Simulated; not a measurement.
# Black phosphorus

Level of theory: revPBE (plane waves, PAW).

Numerical settings: plane-wave cutoff 520 eV, 10×10×8 k mesh (along the axes of the cell as run), Fermi–Dirac smearing 0.01 eV, scalar-relativistic PAW data made under PBE.

Cell (relaxed at this level):

Space group Cmce (No. 64); a = 3.3154 Å, b = 16.3718 Å, c = 4.7277 Å, α = 90.00°, β = 90.00°, γ = 90.00°

```json
[
 {"atom": "P", "site": "8f", "symmetry": "m..", "x": "0.0000", "y": "0.0642", "z": "0.0920"}
]
```
(The calculation used a cell of 4 atoms; values per cell refer to that cell.)

* **band gap**: 0.93 eV (direct)
* **Γ–Γ gap**: 1.11 eV

Measured, for comparison: band gap 0.35 eV (temperature not stated, no zero-point or thermal correction; as tabulated in Das et al. (2018), arXiv:1807.05623). Computed (rounded) less measured: band gap +0.58 eV.

Note: revPBE has no dispersion term and hardly binds the layers, so they have drifted far apart in this relaxed cell (b, the stacking axis, is much longer than in the real crystal). The gaps are therefore those of nearly separate layers, which are wider than the bulk gap, and the difference from the measured value mostly reflects this spacing. It doesn't show how revPBE does at the real structure.

The computed numbers hold no vibrational or temperature effects.

The program is a first-principles code.
